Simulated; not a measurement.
Chalcopyrite AgAlS2 was calculated with r²SCAN+rVV10 (plane waves, PAW).

Run with plane-wave cutoff 560 eV, 8×8×8 k mesh, Fermi–Dirac smearing 0.01 eV, no spin polarisation, scalar-relativistic PAW data made under PBE.

The cell is scaled about its equilibrium volume:

Shape and atoms are relaxed at each volume.

| V (Å³/atom) | P (GPa) | direct gap at Γ (eV) | c (Å) | a (Å) |
|---|---|---|---|---|
| 20.127 | 3.28 | 2.650 | 10.086 | 5.650 |
| 20.546 | 1.55 | 2.574 | 10.196 | 5.678 |
| 20.965 | 0.00 | 2.505 | 10.283 | 5.711 |
| 21.385 | -1.39 | 2.438 | 10.375 | 5.743 |
| 21.804 | -2.63 | 2.376 | 10.457 | 5.776 |

A straight line through the gaps at Γ against ln V gives a volume deformation potential dE_g(Γ)/d ln V of -3.4 eV: the gap at Γ widens under compression.

Measured, for comparison: band gap 3.6 eV (temperature not stated, not corrected to a static lattice, direct or pseudo-direct at Γ; as tabulated in Ghosh et al. (2024), arXiv:2401.16805).

Note: the bulk modulus comes from volumes at which shape and atoms were relaxed.

Spin–orbit coupling is not included.

The program is a first-principles code.
